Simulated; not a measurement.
# AlNaH (doublet): one geometry, many settings at angle Na2–Al1–H3 = 157.8°

What do other methods and options give for AlNaH (doublet) at this geometry, and how long do they take?

Computed with an electronic-structure code, Gaussian basis. Level: the settings change from run to run.

28 further runs of the same task are left out: 16 for a known fault of the program, 7 that didn't finish, 5 set aside as unsound or not needed. Runs told in other sessions of the task aren't counted.

### 1 What is computed

The geometry derives from a PBE0/def2-TZVP stationary point (not a proven minimum). One angle is set to the value named; bond lengths are kept.

3 atoms, charge 0, spin multiplicity 2.

Atoms are counted from 1 here; the program's logs count them from 0.

Bond lengths: Al1–H3 1.640 Å.

### 2 MP2 on UHF/cc-pVDZ

File in.yaml:

```yaml
crystal:
  periodic: [false, false, false]
  atoms:
    - {symbol: Al, position_ang: [0.000000, -0.081043, 0.521510]}
    - {symbol: Na, position_ang: [0.000000, -0.811627, -2.363145]}
    - {symbol: H, position_ang: [0.000000, 0.892670, 1.841634]}
basis:
  gaussian: {orbitals: cc-pVDZ, point_charges: [{charge: 0.50, position_ang: [3.880, -0.024, -0.404]}]}
magnetization: {spin_polarized: true, initial_magnetization: 1}
correlation: {method: mp2, electrons: all}
accuracy: high
output: {forces: true}
```

Run with:

```sh
> dft run in.yaml --threads 1 --pin off --events-out ev --progress --plain --max-ram 2393MiB
```

The log of the run:

```text
Functional definition: HF
  name "HF"
  cite "Fock, Z. Phys. 61, 126 (1930) doi:10.1007/BF01340294"
  parent pbe
  exchange = exact_x
  correlation = 0
818 factors; integrals over basis functions are off by at most 2.7e-9 eV
mean field evaluation 1: about -11001.3930 eV, gradient 4.7e0 eV
mean field evaluation 2: about -11001.3991 eV, gradient 4.7e0 eV
mean field evaluation 4: about -11001.9067 eV, gradient 7.8e-1 eV
mean field evaluation 8: about -11001.9786 eV, gradient 2.2e-1 eV
mean field evaluation 16: about -11002.0262 eV, gradient 7.3e-2 eV
mean field evaluation 32: about -11002.0285 eV, gradient 6.8e-4 eV
mean field evaluation 64: about -11002.0280 eV, gradient 5.0e-2 eV
mean field evaluation 96: about -11002.0236 eV, gradient 1.8e-1 eV
mean field -11002.02849341 eV, -404.3170896901 hartree, gradient 8.6e-8 eV, S^2 0.775560; 10 other end points of the search recorded, 0 dependent functions left out
reference -11002.02849341 eV, -404.3170896901 hartree; 13, 12 occupied and 28, 29 virtual orbitals, 818 factors
second order -1.72429777 eV of doubles, -0.00000000 eV of singles
the calculation of the forces begins
Total energy: -11003.75279118 eV, -404.3804564644 hartree
Atom 0 at     0.000000    -0.081043     0.521510 Å, force     0.041180     0.269805    -0.193013 eV/Å
Atom 1 at     0.000000    -0.811627    -2.363145 Å, force     0.068835    -0.012818     0.281839 eV/Å
Atom 2 at     0.000000     0.892670     1.841634 Å, force     0.162258    -0.280743    -0.157802 eV/Å
Dipole moment:    -0.558596    -0.523746    -1.521787 e Å
```

Wall time 2.4 s (1 thread of Arm Neoverse V1, shared host).

From the report: ⟨S²⟩ of the determinant 0.776 (pure doublet: 0.75).

### 3 CCSDT(Q) on ROHF/6-31G

File in.yaml:

```yaml
crystal:
  periodic: [false, false, false]
  atoms:
    - {symbol: Al, position_ang: [0.000000, -0.081043, 0.521510]}
    - {symbol: Na, position_ang: [0.000000, -0.811627, -2.363145]}
    - {symbol: H, position_ang: [0.000000, 0.892670, 1.841634]}
basis:
  gaussian: {orbitals: 6-31G}
magnetization: {spin_polarized: false, initial_magnetization: 1}
correlation: {method: ccsdt_q, electrons: outside_noble_gas}
output: {forces: true}
```

The command is unchanged.

The log of the run, cut to the lines that bear on the results:

```text
Functional definition: HF
  name "HF"
  cite "Fock, Z. Phys. 61, 126 (1930) doi:10.1007/BF01340294"
  parent pbe
[...]
534 factors; integrals over basis functions are off by at most 1.2e-7 eV
[...]
mean field -11000.65775748 eV, -404.2667160736 hartree, gradient 3.0e-6 eV, S^2 0.750000; 22 other end points of the search recorded, 0 dependent functions left out
[...]
determinant -11000.65775748 eV, -404.2667160736 hartree, with singles and doubles -11002.00289541 eV, -404.3161489807 hartree
determinant -11000.48697571 eV, -404.2604399594 hartree, with singles and doubles -11001.78374528 eV, -404.3080953621 hartree
determinant -11000.09230517 eV, -404.2459360847 hartree, with singles and doubles -11001.46569476 eV, -404.2964072211 hartree
determinant -10998.58810503 eV, -404.1906577491 hartree, with singles and doubles -10999.95347403 eV, -404.2408341345 hartree
[...]
10 core orbitals not correlated: weight in the atoms' cores, before any rotation towards them, 1.000 or more for the frozen orbitals, at most 0.000 for the correlated occupied ones
reference -11000.65775748 eV, -404.2667160736 hartree; 3, 2 occupied and 15, 16 virtual orbitals, 534 factors
second order -0.87257939 eV of doubles, -0.02386784 eV of singles
cycle   1  -1.16022595 eV  change   -2.6e-1 eV  update   6.8e-2
[...]
cycle  27  -1.38907576 eV  change   -2.4e-8 eV  update   7.8e-8
perturbative correction -0.00115228 eV, -0.0000423456 hartree
[...]
Total energy: -11002.04798551 eV, -404.3178060117 hartree
Atom 0 at     0.000000    -0.081043     0.521510 Å, force     0.000000    -0.612849    -0.091329 eV/Å
Atom 1 at     0.000000    -0.811627    -2.363145 Å, force    -0.000000     0.133336    -0.093563 eV/Å
Atom 2 at     0.000000     0.892670     1.841634 Å, force     0.000000     0.479513     0.184893 eV/Å
Dipole moment:     0.000000    -0.518251    -0.645736 e Å
```

Wall time 9.5 s (1 thread of Arm Neoverse V1, shared host).

From the report: correlation -1.3902 eV; T1 0.071; largest double amplitude 0.07.

### 4 BCCD/cc-pVDZ

File in.yaml:

```yaml
crystal:
  periodic: [false, false, false]
  atoms:
    - {symbol: Al, position_ang: [0.000000, -0.081043, 0.521510]}
    - {symbol: Na, position_ang: [0.000000, -0.811627, -2.363145]}
    - {symbol: H, position_ang: [0.000000, 0.892670, 1.841634]}
basis:
  gaussian: {orbitals: cc-pVDZ}
magnetization: {spin_polarized: true, initial_magnetization: 1}
hamiltonian: {xc: {name: PBE}}
correlation: {method: bccd, electrons: outside_noble_gas, diis_vectors: 4}
scf: {lower_state_search: light}
```

Same command.

The log of the run, cut to the lines that bear on the results:

```text
Functional definition: PBE
  name "PBE"
  cite "Perdew, Burke & Ernzerhof, Phys. Rev. Lett. 77, 3865 (1996) doi:10.1103/PhysRevLett.77.3865"
  parent pbe
[...]
391 factors; integrals over basis functions are off by at most 1.1e-3 eV
[...]
mean field -11020.81015437 eV, -405.0073029997 hartree, gradient 8.6e-7 eV, S^2 0.755427; 10 other end points of the search recorded, 0 dependent functions left out
10 core orbitals not correlated: weight in the atoms' cores, before any rotation towards them, 1.000 or more for the frozen orbitals, at most 0.000 for the correlated occupied ones
reference -11001.43168561 eV, -404.2951574078 hartree; 3, 2 occupied and 28, 29 virtual orbitals, 391 factors
second order -1.68610030 eV of doubles, -0.12707599 eV of singles
cycle   1  -2.18686949 eV  change   -3.7e-1 eV  update   6.8e-2
[...]
cycle  22  -2.36316583 eV  change    1.2e-6 eV  update   5.6e-6
Total energy: -11003.79485143 eV, -404.3820021501 hartree
```

It took 8.5 s on 1 thread of Arm Neoverse V1, shared host.

From the report: ⟨S²⟩ of the determinant 0.755 (pure doublet: 0.75); correlation -2.3632 eV; largest double amplitude 0.05.

### 5 CISDT/def2-mTZVP

File in.yaml:

```yaml
crystal:
  periodic: [false, false, false]
  atoms:
    - {symbol: Al, position_ang: [0.000000, -0.081043, 0.521510]}
    - {symbol: Na, position_ang: [0.000000, -0.811627, -2.363145]}
    - {symbol: H, position_ang: [0.000000, 0.892670, 1.841634]}
basis:
  gaussian: {orbitals: def2-mTZVP}
magnetization: {spin_polarized: false, initial_magnetization: 1}
correlation: {active_space: {ras: {orbitals: [2, 1, 26], electrons: 5, max_holes: 3, max_particles: 3}, fixed_orbitals: true}}
output: {forces: true}
```

Same command.

The log of the run, cut to the lines that bear on the results:

```text
Functional definition: HF
  name "HF"
  cite "Fock, Z. Phys. 61, 126 (1930) doi:10.1007/BF01340294"
  parent pbe
[...]
389 factors; integrals over basis functions are off by at most 5.8e-4 eV
[...]
mean field -11001.57602410 eV, -404.3004617497 hartree, gradient 2.0e-6 eV, S^2 0.750000; 13 other end points of the search recorded, 0 dependent functions left out
reference -11001.57602410 eV, -404.3004617497 hartree; 13, 12 occupied and 26, 27 virtual orbitals, 389 factors
state -11003.26263901 eV, -404.3624437042 hartree
[...]
Total energy: -11003.26263901 eV, -404.3624437042 hartree
Atom 0 at     0.000000    -0.081043     0.521510 Å, force     0.000000    -0.380403     0.278729 eV/Å
Atom 1 at     0.000000    -0.811627    -2.363145 Å, force    -0.000000     0.137139    -0.115556 eV/Å
Atom 2 at     0.000000     0.892670     1.841634 Å, force     0.000000     0.243264    -0.163173 eV/Å
Dipole moment:     0.000000    -0.533532    -0.705940 e Å
```

It took 2.8 s on 1 thread of Arm Neoverse V1, shared host.

From the report: 60,314 determinants.

### 6 FCI/STO-3G

File in.yaml:

```yaml
crystal:
  periodic: [false, false, false]
  atoms:
    - {symbol: Al, position_ang: [0.000000, -0.081043, 0.521510]}
    - {symbol: Na, position_ang: [0.000000, -0.811627, -2.363145]}
    - {symbol: H, position_ang: [0.000000, 0.892670, 1.841634]}
basis:
  gaussian: {orbitals: STO-3G}
magnetization: {spin_polarized: false, initial_magnetization: 1}
correlation: {method: fci, electrons: outside_noble_gas}
```

The command is unchanged.

The log of the run, cut to the lines that bear on the results:

```text
Functional definition: HF
  name "HF"
  cite "Fock, Z. Phys. 61, 126 (1930) doi:10.1007/BF01340294"
  parent pbe
[...]
294 factors; integrals over basis functions are off by at most 1.2e-7 eV
[...]
mean field -10862.28214626 eV, -399.1815061557 hartree, gradient 8.1e-6 eV, S^2 0.750000; 9 other end points of the search recorded, 0 dependent functions left out
[...]
determinant -10862.28214626 eV, -399.1815061557 hartree, with singles and doubles -10863.50701162 eV, -399.2265191276 hartree
determinant -10861.72976748 eV, -399.1612066099 hartree, with singles and doubles -10862.76606330 eV, -399.1992897789 hartree
10 core orbitals not correlated: weight in the atoms' cores, before any rotation towards them, 1.000 or more for the frozen orbitals, at most 0.000 for the correlated occupied ones
reference -10862.28214626 eV, -399.1815061557 hartree; 3, 2 occupied and 6, 7 virtual orbitals, 294 factors
state -10863.55398089 eV, -399.2282452162 hartree
Total energy: -10863.55398089 eV, -399.2282452162 hartree
```

Run time: 0.6 s. Hardware: 1 thread of Arm Neoverse V1, shared host.

From the report: 1,512 determinants, symmetry A'.

### 7 CASSCF(3,5)/cc-pVDZ

Changes to in.yaml since step 6:

```diff
@@ -7,4 +7,5 @@
 basis:
-  gaussian: {orbitals: STO-3G}
+  gaussian: {orbitals: cc-pVDZ}
 magnetization: {spin_polarized: false, initial_magnetization: 1}
-correlation: {method: fci, electrons: outside_noble_gas}
+correlation: {active_space: {window: {electrons: 3, orbitals: 5}, states: [{multiplicity: 2, weights: [1, 0.5, 1]}], root: 2}}
+output: {forces: true}
```

The command is unchanged.

The log of the run, cut to the lines that bear on the results:

```text
Functional definition: HF
  name "HF"
  cite "Fock, Z. Phys. 61, 126 (1930) doi:10.1007/BF01340294"
  parent pbe
[...]
739 factors; integrals over basis functions are off by at most 2.2e-7 eV
[...]
mean field -11001.66118693 eV, -404.3035914257 hartree, gradient 5.3e-6 eV, S^2 0.750000; 16 other end points of the search recorded, 0 dependent functions left out
reference -11001.66118693 eV, -404.3035914257 hartree; 13, 12 occupied and 28, 29 virtual orbitals, 739 factors
state -11002.19635812 eV, -404.3232586044 hartree
state -11001.74914419 eV, -404.3068237955 hartree
state -11001.68510794 eV, -404.3044705068 hartree
an earlier search ended where averaged states of different weights were degenerate, so these states were given the mean of their weights and the orbitals were optimised with it; in the result, neighbours among these states lie up to 6.4e-2 eV apart
[...]
Total energy: -11001.68510794 eV, -404.3044705068 hartree
Atom 0 at     0.000000    -0.081043     0.521510 Å, force     0.000000     0.815394    -0.034999 eV/Å
Atom 1 at     0.000000    -0.811627    -2.363145 Å, force    -0.000000    -0.307820    -0.107853 eV/Å
Atom 2 at     0.000000     0.892670     1.841634 Å, force    -0.000000    -0.507574     0.142852 eV/Å
Dipole moment:     0.000000     0.441829    -0.309461 e Å
```

Wall time 4.9 s (1 thread of Arm Neoverse V1, shared host).

From the report: 50 determinants; active occupations (of the averaged states) 1.91, 0.43, 0.33, 0.32, 0.02.

### 8 HF (ROHF)/cc-pVDZ

Changes to in.yaml since step 7:

```diff
@@ -9,3 +9,4 @@
 magnetization: {spin_polarized: false, initial_magnetization: 1}
-correlation: {active_space: {window: {electrons: 3, orbitals: 5}, states: [{multiplicity: 2, weights: [1, 0.5, 1]}], root: 2}}
-output: {forces: true}
+hamiltonian: {xc: hf}
+scf: {lower_state_search: off}
+output: {forces: true, orbitals: {seedname: orbitals}}
```

Launched as before.

The log of the run, cut to the lines that bear on the results:

```text
Functional definition: HF
  name "HF"
  cite "Fock, Z. Phys. 61, 126 (1930) doi:10.1007/BF01340294"
  parent pbe
[...]
391 factors; integrals over basis functions are off by at most 1.1e-3 eV
[...]
mean field -11001.66114456 eV, -404.3035898688 hartree, gradient 2.8e-6 eV, S^2 0.750000; 0 other end points of the search recorded, 0 dependent functions left out
[...]
reference -11001.66114456 eV, -404.3035898688 hartree; 13, 12 occupied and 28, 29 virtual orbitals, 391 factors
Total energy: -11001.66114456 eV, -404.3035898688 hartree
Atom 0 at     0.000000    -0.081043     0.521510 Å, force     0.000000    -0.224616     0.182082 eV/Å
Atom 1 at     0.000000    -0.811627    -2.363145 Å, force    -0.000000     0.150336     0.092891 eV/Å
Atom 2 at     0.000000     0.892670     1.841634 Å, force    -0.000000     0.074280    -0.274972 eV/Å
Dipole moment:    -0.000000    -0.595486    -1.164500 e Å
Checks for a lower state left out: stability, starts, cluster_reference, orbital_swaps, neighbouring_geometries, increment
```

It took 0.39 s on 1 thread of Arm Neoverse V1, shared host.

### 9 HF (UHF)/def2-mTZVP

File in.yaml:

```yaml
crystal:
  periodic: [false, false, false]
  atoms:
    - {symbol: Al, position_ang: [0.000000, -0.081043, 0.521510]}
    - {symbol: Na, position_ang: [0.000000, -0.811627, -2.363145]}
    - {symbol: H, position_ang: [0.000000, 0.892670, 1.841634]}
basis:
  gaussian: {orbitals: def2-mTZVP}
magnetization: {spin_polarized: true, initial_magnetization: 1}
hamiltonian: {xc: hf}
accuracy: high
scf: {lower_state_search: light}
output: {orbitals: {seedname: orbitals}}
```

Same command.

The log of the run, cut to the lines that bear on the results:

```text
Functional definition: HF
  name "HF"
  cite "Fock, Z. Phys. 61, 126 (1930) doi:10.1007/BF01340294"
  parent pbe
[...]
665 factors; integrals over basis functions are off by at most 7.5e-9 eV
[...]
mean field -11001.66672622 eV, -404.3037949909 hartree, gradient 2.3e-8 eV, S^2 0.811115; 5 other end points of the search recorded, 0 dependent functions left out
reference -11001.66672622 eV, -404.3037949909 hartree; 13, 12 occupied and 26, 27 virtual orbitals, 665 factors
Total energy: -11001.66672622 eV, -404.3037949909 hartree
```

It took 1.4 s on 1 thread of Arm Neoverse V1, shared host.

From the report: ⟨S²⟩ of the determinant 0.811 (pure doublet: 0.75).

### 10 CCSD(T) on UHF/6-31++G**

File in.yaml:

```yaml
crystal:
  periodic: [false, false, false]
  atoms:
    - {symbol: Al, position_ang: [0.000000, -0.081043, 0.521510]}
    - {symbol: Na, position_ang: [0.000000, -0.811627, -2.363145]}
    - {symbol: H, position_ang: [0.000000, 0.892670, 1.841634]}
basis:
  gaussian: {orbitals: "6-31++G**"}
magnetization: {spin_polarized: true, initial_magnetization: 1}
correlation: {method: ccsd_t, electrons: outside_noble_gas}
output: {forces: true}
```

Same command.

The log of the run, cut to the lines that bear on the results:

```text
Functional definition: HF
  name "HF"
  cite "Fock, Z. Phys. 61, 126 (1930) doi:10.1007/BF01340294"
  parent pbe
[...]
429 factors; integrals over basis functions are off by at most 8.2e-4 eV
[...]
mean field -11001.07830173 eV, -404.2821707897 hartree, gradient 3.0e-6 eV, S^2 0.811120; 22 other end points of the search recorded, 0 dependent functions left out
determinant -11001.07830173 eV, -404.2821707897 hartree, with singles and doubles -11003.07804219 eV, -404.3556598963 hartree
determinant -11000.85678453 eV, -404.2740301829 hartree, with singles and doubles -11002.86102615 eV, -404.3476847040 hartree
determinant -11000.52711894 eV, -404.2619151958 hartree, with singles and doubles -11002.50927987 eV, -404.3347582664 hartree
determinant -10999.04815064 eV, -404.2075641133 hartree, with singles and doubles -11001.02927191 eV, -404.2803689773 hartree
[...]
10 core orbitals not correlated: weight in the atoms' cores, before any rotation towards them, 1.000 or more for the frozen orbitals, at most 0.000 for the correlated occupied ones
reference -11001.07830173 eV, -404.2821707897 hartree; 3, 2 occupied and 39, 40 virtual orbitals, 429 factors
second order -1.43205772 eV of doubles, -0.00000000 eV of singles
cycle   1  -1.98673438 eV  change   -4.2e-6 eV  update   3.9e-6
[...]
cycle   8  -1.98673554 eV  change   -4.7e-8 eV  update   1.3e-7
perturbative correction -0.04702655 eV, -0.0017281938 hartree
[...]
Total energy: -11003.11206381 eV, -404.3569101678 hartree
Atom 0 at     0.000000    -0.081043     0.521510 Å, force     0.000000    -0.306481     0.266174 eV/Å
Atom 1 at     0.000000    -0.811627    -2.363145 Å, force    -0.000000     0.181130     0.057409 eV/Å
Atom 2 at     0.000000     0.892670     1.841634 Å, force    -0.000000     0.125351    -0.323583 eV/Å
Dipole moment:     0.000000    -0.557928    -0.922805 e Å
```

It took 13 s on 1 thread of Arm Neoverse V1, shared host.

From the report: ⟨S²⟩ of the determinant 0.811 (pure doublet: 0.75); correlation -2.0338 eV; T1 0.039; largest double amplitude 0.04.

### 11 All runs side by side

Where basis and cores are those of an earlier FCI/cc-pVDZ run (-11003.9945 eV), and the records show the same count of frozen orbitals and kind of state, the miss against it is given; a blank cell means that this couldn't be shown.

```tsv
level	correlated	functions	energy (eV)	from FCI (meV)	time
MP2 on UHF/cc-pVDZ (beside a point charge)	all	41	-11003.7528		2.4 s
CCSDT(Q) on ROHF/6-31G	outside noble gas	28	-11002.0480		9.5 s
BCCD/cc-pVDZ (on PBE orbitals)	outside noble gas	41	-11003.7949	199.6	8.5 s
CISDT/def2-mTZVP	outside noble gas	39	-11003.2626		2.8 s
FCI/STO-3G	outside noble gas	19	-10863.5540		0.6 s
CASSCF(3,5)/cc-pVDZ (excited root 2 of an average)		41	-11001.6851		4.9 s
HF (ROHF)/cc-pVDZ		41	-11001.6611	2333.3	0.39 s
HF (UHF)/def2-mTZVP		39	-11001.6667		1.4 s
CCSD(T) on UHF/6-31++G**	outside noble gas	52	-11003.1121		13 s
```

### 12 Results

| quantity | value |
| --- | --- |
| runs | 9 |
| quickest | HF (ROHF)/cc-pVDZ, 0.39 s |
| slowest | CCSD(T) on UHF/6-31++G**, 13 s |

**Reading.** Total energies in different bases, with other cores or another treatment of relativity can't be set against each other. CCSD(T) on UHF/6-31++G** took 32 times as long as HF (ROHF)/cc-pVDZ; the jobs differ in more than the method. Hartree-Fock, CASSCF and CASCI lack dynamic correlation by design. Cores frozen from Kohn-Sham orbitals shift the total energy.
